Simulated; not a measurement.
# H₄OSSi: a spread of methods and bases

Aim: run H₄OSSi under a spread of inputs, and see what each costs and gives.

Program: an electronic-structure code, Gaussian basis. Level of theory: the settings change from run to run. These are calculated values, not measurements.

### Step 1. The geometry

The structure was relaxed beforehand with PBE0-D4 in a triple-zeta def2 set.

7 atoms, charge 0, spin multiplicity 1.

Atoms are counted from 1 here; the program's logs count them from 0.

Bond lengths: O1–Si2 1.642 Å, O1–H4 0.959 Å, Si2–S3 2.133 Å, Si2–H5 1.484 Å, Si2–H6 1.478 Å, S3–H7 1.344 Å. Angles: Si2–O1–H4 117.2°, O1–Si2–S3 113.5°, O1–Si2–H5 112.6°, O1–Si2–H6 104.5°, S3–Si2–H5 103.0°, S3–Si2–H6 111.7°, H5–Si2–H6 111.9°, Si2–S3–H7 94.6°.

### Step 2. HSE06/cc-pVDZ

Set apart from the defaults: atoms shaken by 0.15 Å, D3(BJ) with three-body dispersion, high accuracy.

in.yaml reads:

```yaml
crystal:
  periodic: [false, false, false]
  atoms:
    - {symbol: O, position_ang: [-1.508278, -0.328708, 0.062285]}
    - {symbol: Si, position_ang: [-0.008597, 0.507509, 0.238239]}
    - {symbol: S, position_ang: [1.623968, -0.322235, -0.898072]}
    - {symbol: H, position_ang: [-1.739933, -0.671977, -0.970521]}
    - {symbol: H, position_ang: [-0.238228, 1.534076, -0.057133]}
    - {symbol: H, position_ang: [0.349037, 0.794479, 1.324110]}
    - {symbol: H, position_ang: [1.881975, -1.529058, -0.050566]}
basis:
  gaussian: {orbitals: cc-pVDZ}
hamiltonian: {xc: {name: HSE06}, dispersion: d3bjatm}
accuracy: high
output: {forces: true}
```

Run with:

```
dft run in.yaml --threads 2 --pin off --events-out ev --progress --plain --max-ram 4352MiB
```

The log of the run, cut to the lines that bear on the results:

```text
Functional definition: HSE06
  name "HSE06"
  cite "Heyd, Scuseria & Ernzerhof, J. Chem. Phys. 118, 8207 (2003) doi:10.1063/1.1564060"
  cite "Krukau, Vydrov, Izmaylov & Scuseria, J. Chem. Phys. 125, 224106 (2006) doi:10.1063/1.2404663"
  cite "Heyd & Scuseria, J. Chem. Phys. 120, 7274 (2004) doi:10.1063/1.1668634"
  cite "Ernzerhof & Perdew, J. Chem. Phys. 109, 3313 (1998) doi:10.1063/1.476928"
  cite "Perdew, Burke & Ernzerhof, Phys. Rev. Lett. 77, 3865 (1996) doi:10.1103/PhysRevLett.77.3865"
  parent pbe
[...]
  # The whole range is PBE's own exchange, as in plane waves. The composition of these papers is wPBEh.
[...]
1593 factors; integrals over basis functions are off by at most 3.9e-9 eV
89 factors; integrals over basis functions are off by at most 1.6e-9 eV
[...]
mean field -20811.90115582 eV, -764.8232606632 hartree, gradient 2.8e-8 eV, S^2 0.000000; 0 other end points of the search recorded, 0 dependent functions left out
[...]
reference -20811.90115896 eV, -764.8232607787 hartree; 21, 21 occupied and 49, 49 virtual orbitals, 1593 factors
Total energy: -20811.99582312 eV, -764.8267396224 hartree
Atom 0 at    -1.508278    -0.328708     0.062285 Å, force    -0.297043    -1.558652    -3.573062 eV/Å
Atom 1 at    -0.008597     0.507509     0.238239 Å, force    -0.808384   -18.448185    -5.680517 eV/Å
Atom 2 at     1.623968    -0.322235    -0.898072 Å, force     0.523766    -2.024152     1.200563 eV/Å
Atom 3 at    -1.739933    -0.671977    -0.970521 Å, force     1.293990     1.597455     4.425706 eV/Å
Atom 4 at    -0.238228     1.534076    -0.057133 Å, force    -3.356879    17.005705    -6.259183 eV/Å
Atom 5 at     0.349037     0.794479     1.324110 Å, force     3.224089     1.236662    11.240941 eV/Å
Atom 6 at     1.881975    -1.529058    -0.050566 Å, force    -0.579540     2.191168    -1.354449 eV/Å
Dipole moment:    -0.014069    -0.119902    -0.049890 e Å
```

Wall time 9 s (2 threads of AMD EPYC, shared host).

Largest force 19.320 eV/Å, dipole 0.63 D.

### Step 3. B3LYP5/6-31++G**

Set apart from the defaults: multiplicity 3, the search for lower states set to light.

in.yaml reads:

```yaml
crystal:
  periodic: [false, false, false]
  atoms:
    - {symbol: O, position_ang: [-1.434573, -0.381955, 0.184855]}
    - {symbol: Si, position_ang: [-0.047545, 0.496498, 0.172960]}
    - {symbol: S, position_ang: [1.565255, -0.475672, -0.828761]}
    - {symbol: H, position_ang: [-1.745321, -0.722394, -0.656092]}
    - {symbol: H, position_ang: [-0.184935, 1.770495, -0.576251]}
    - {symbol: H, position_ang: [0.257218, 0.727894, 1.600361]}
    - {symbol: H, position_ang: [1.651104, -1.482966, 0.057228]}
basis:
  gaussian: {orbitals: "6-31++G**"}
magnetization: {spin_polarized: true, initial_magnetization: 2}
hamiltonian: {xc: {name: B3LYP5}}
scf: {lower_state_search: light}
output: {forces: true}
```

The command is unchanged.

The log of the run, cut to the lines that bear on the results:

```text
Functional definition: B3LYP5
  name "B3LYP5"
  cite "Stephens, Devlin, Chabalowski & Frisch, J. Phys. Chem. 98, 11623 (1994) doi:10.1021/j100096a001"
  cite "Becke, Phys. Rev. A 38, 3098 (1988) doi:10.1103/PhysRevA.38.3098"
  cite "Lee, Yang & Parr, Phys. Rev. B 37, 785 (1988) doi:10.1103/PhysRevB.37.785"
  cite "Vosko, Wilk & Nusair, Can. J. Phys. 58, 1200 (1980) doi:10.1139/p80-159"
[...]
776 factors; integrals over basis functions are off by at most 1.5e-3 eV
[...]
mean field -20817.33819548 eV, -765.0230681851 hartree, gradient 2.8e-5 eV, S^2 2.003689; 8 other end points of the search recorded, 0 dependent functions left out
[...]
reference -20817.33844872 eV, -765.0230774916 hartree; 22, 20 occupied and 67, 69 virtual orbitals, 776 factors
Total energy: -20817.33844872 eV, -765.0230774916 hartree
Atom 0 at    -1.434573    -0.381955     0.184855 Å, force     0.083980    -0.381730     0.043637 eV/Å
Atom 1 at    -0.047545     0.496498     0.172960 Å, force    -1.045275     1.648572     0.556883 eV/Å
Atom 2 at     1.565255    -0.475672    -0.828761 Å, force     0.540498     2.663452    -3.675441 eV/Å
Atom 3 at    -1.745321    -0.722394    -0.656092 Å, force    -0.356765    -0.168423    -0.367260 eV/Å
Atom 4 at    -0.184935     1.770495    -0.576251 Å, force     0.046936    -0.129497     0.107855 eV/Å
Atom 5 at     0.257218     0.727894     1.600361 Å, force     0.372025    -0.224533     0.053496 eV/Å
Atom 6 at     1.651104    -1.482966     0.057228 Å, force     0.358602    -3.407840     3.280830 eV/Å
Dipole moment:    -0.133326     0.366627    -0.305592 e Å
```

It took 14 s on 2 threads of AMD EPYC, shared host.

Largest force 4.744 eV/Å, dipole 2.38 D, ⟨S²⟩ 2.004.

### Step 4. r2SCAN/6-31G*

This run has atoms shaken by 0.15 Å, D3(BJ) dispersion.

in.yaml reads:

```yaml
crystal:
  periodic: [false, false, false]
  atoms:
    - {symbol: O, position_ang: [-1.186447, -0.393923, 0.260335]}
    - {symbol: Si, position_ang: [0.063667, 0.489593, 0.201294]}
    - {symbol: S, position_ang: [1.512602, -0.372197, -1.040132]}
    - {symbol: H, position_ang: [-1.855001, -0.726126, -0.406973]}
    - {symbol: H, position_ang: [-0.271834, 1.430743, -0.733758]}
    - {symbol: H, position_ang: [0.420620, 0.765188, 1.655005]}
    - {symbol: H, position_ang: [1.633763, -1.587590, 0.283931]}
basis:
  gaussian: {orbitals: "6-31G*"}
hamiltonian: {xc: {name: r2SCAN}, dispersion: d3bj}
output: {forces: true}
```

Launched as before.

The log of the run, cut to the lines that bear on the results:

```text
Warning: the engine holds no damping parameters fitted to this dispersion correction and functional, so the run takes those fitted to r2scan beside the three-body term, which d3bj leaves out (hamiltonian.dispersion, under Limitations)
Functional definition: r2SCAN
  name "r2SCAN"
  cite "Furness, Kaplan, Ning, Perdew & Sun, J. Phys. Chem. Lett. 11, 8208 (2020) doi:10.1021/acs.jpclett.0c02405"
  cite "Furness, Kaplan, Ning, Perdew & Sun, J. Phys. Chem. Lett. 11, 9248 (2020) doi:10.1021/acs.jpclett.0c03077"
  parent r2scan
[...]
735 factors; their error is unknown
[...]
mean field -20820.98437115 eV, -765.1570626695 hartree, gradient 2.5e-5 eV, S^2 0.000000; 0 other end points of the search recorded, 0 dependent functions left out
[...]
reference -20820.98438001 eV, -765.1570629953 hartree; 21, 21 occupied and 40, 40 virtual orbitals, 735 factors
Total energy: -20821.02270884 eV, -765.1584715539 hartree
Atom 0 at    -1.186447    -0.393923     0.260335 Å, force    -5.578582    -3.974640     0.167386 eV/Å
Atom 1 at     0.063667     0.489593     0.201294 Å, force     2.989552     0.856106     0.870004 eV/Å
Atom 2 at     1.512602    -0.372197    -1.040132 Å, force     1.329733    -3.113089     2.967122 eV/Å
Atom 3 at    -1.855001    -0.726126    -0.406973 Å, force     1.584908     0.824729     1.087811 eV/Å
Atom 4 at    -0.271834     1.430743    -0.733758 Å, force    -0.418069     3.059479    -1.321737 eV/Å
Atom 5 at     0.420620     0.765188     1.655005 Å, force     0.053735     0.113750    -0.825972 eV/Å
Atom 6 at     1.633763    -1.587590     0.283931 Å, force     0.038723     2.233665    -2.944613 eV/Å
Dipole moment:    -0.359990    -0.041954     0.059002 e Å
```

Wall time 3.8 s (2 threads of AMD EPYC, shared host).

Largest force 6.852 eV/Å, dipole 1.76 D.

### Step 5. LC-wPBE/def2-TZVP

Set apart from the defaults: coordinates scaled by 1.05, finite nuclei.

in.yaml reads:

```yaml
crystal:
  periodic: [false, false, false]
  atoms:
    - {symbol: O, position_ang: [-1.506302, -0.401053, 0.194098]}
    - {symbol: Si, position_ang: [-0.049923, 0.521322, 0.181608]}
    - {symbol: S, position_ang: [1.643517, -0.499456, -0.870199]}
    - {symbol: H, position_ang: [-1.832587, -0.758513, -0.688897]}
    - {symbol: H, position_ang: [-0.194182, 1.859020, -0.605064]}
    - {symbol: H, position_ang: [0.270079, 0.764289, 1.680379]}
    - {symbol: H, position_ang: [1.733659, -1.557114, 0.060089]}
basis:
  gaussian: {orbitals: def2-TZVP, nuclear_model: gaussian}
hamiltonian: {xc: {name: LC-wPBE}}
```

Same command.

The log of the run, cut to the lines that bear on the results:

```text
Functional definition: LC-wPBE
  name "LC-wPBE"
  cite "Vydrov & Scuseria, J. Chem. Phys. 125, 234109 (2006) doi:10.1063/1.2409292"
  cite "Heyd & Scuseria, J. Chem. Phys. 120, 7274 (2004) doi:10.1063/1.1668634"
  cite "Ernzerhof & Perdew, J. Chem. Phys. 109, 3313 (1998) doi:10.1063/1.476928"
  cite "Perdew, Burke & Ernzerhof, Phys. Rev. Lett. 77, 3865 (1996) doi:10.1103/PhysRevLett.77.3865"
  parent pbe
[...]
840 factors; their error is unknown
295 factors; integrals over basis functions are off by at most 2.2e-5 eV
[...]
mean field -20821.64365731 eV, -765.1812909893 hartree, gradient 4.9e-5 eV, S^2 0.000000; 0 other end points of the search recorded, 0 dependent functions left out
reference -20821.64365732 eV, -765.1812909895 hartree; 21, 21 occupied and 108, 108 virtual orbitals, 840 factors
Total energy: -20821.64365732 eV, -765.1812909895 hartree
```

Run time: 3.1 s. Hardware: 2 threads of AMD EPYC, shared host.

### Step 6. LC-wPBE/def2-SVPD

Options: the search for lower states set to off.

in.yaml reads:

```yaml
crystal:
  periodic: [false, false, false]
  atoms:
    - {symbol: O, position_ang: [-1.434573, -0.381955, 0.184855]}
    - {symbol: Si, position_ang: [-0.047545, 0.496498, 0.172960]}
    - {symbol: S, position_ang: [1.565255, -0.475672, -0.828761]}
    - {symbol: H, position_ang: [-1.745321, -0.722394, -0.656092]}
    - {symbol: H, position_ang: [-0.184935, 1.770495, -0.576251]}
    - {symbol: H, position_ang: [0.257218, 0.727894, 1.600361]}
    - {symbol: H, position_ang: [1.651104, -1.482966, 0.057228]}
basis:
  gaussian: {orbitals: def2-SVPD}
hamiltonian: {xc: {name: LC-wPBE}}
scf: {lower_state_search: off}
output: {forces: true}
```

Launched as before.

The log of the run, cut to the lines that bear on the results:

```text
Functional definition: LC-wPBE
  name "LC-wPBE"
  cite "Vydrov & Scuseria, J. Chem. Phys. 125, 234109 (2006) doi:10.1063/1.2409292"
  cite "Heyd & Scuseria, J. Chem. Phys. 120, 7274 (2004) doi:10.1063/1.1668634"
  cite "Ernzerhof & Perdew, J. Chem. Phys. 109, 3313 (1998) doi:10.1063/1.476928"
  cite "Perdew, Burke & Ernzerhof, Phys. Rev. Lett. 77, 3865 (1996) doi:10.1103/PhysRevLett.77.3865"
  parent pbe
[...]
939 factors; their error is unknown
494 factors; integrals over basis functions are off by at most 3.6e-5 eV
[...]
mean field -20813.23449300 eV, -764.8722599008 hartree, gradient 6.6e-6 eV, S^2 0.000000; 0 other end points of the search recorded, 0 dependent functions left out
[...]
reference -20813.23449301 eV, -764.8722599011 hartree; 21, 21 occupied and 85, 85 virtual orbitals, 939 factors
Total energy: -20813.23449301 eV, -764.8722599011 hartree
Atom 0 at    -1.434573    -0.381955     0.184855 Å, force    -0.600427    -0.424774    -0.056144 eV/Å
Atom 1 at    -0.047545     0.496498     0.172960 Å, force     0.678685     0.585690     0.100463 eV/Å
Atom 2 at     1.565255    -0.475672    -0.828761 Å, force     0.005957    -0.029522    -0.019947 eV/Å
Atom 3 at    -1.745321    -0.722394    -0.656092 Å, force    -0.136633    -0.091747    -0.058986 eV/Å
Atom 4 at    -0.184935     1.770495    -0.576251 Å, force    -0.033741     0.026475    -0.020493 eV/Å
Atom 5 at     0.257218     0.727894     1.600361 Å, force     0.046796     0.002331     0.039160 eV/Å
Atom 6 at     1.651104    -1.482966     0.057228 Å, force     0.039364    -0.068454     0.015947 eV/Å
Dipole moment:    -0.105475    -0.079351    -0.065545 e Å
Checks for a lower state left out: stability, starts, cluster_reference, orbital_swaps, neighbouring_geometries, increment
```

Run time: 2.9 s. Hardware: 2 threads of AMD EPYC, shared host.

Largest force 0.902 eV/Å, dipole 0.71 D.

[end of part 1 of 2]
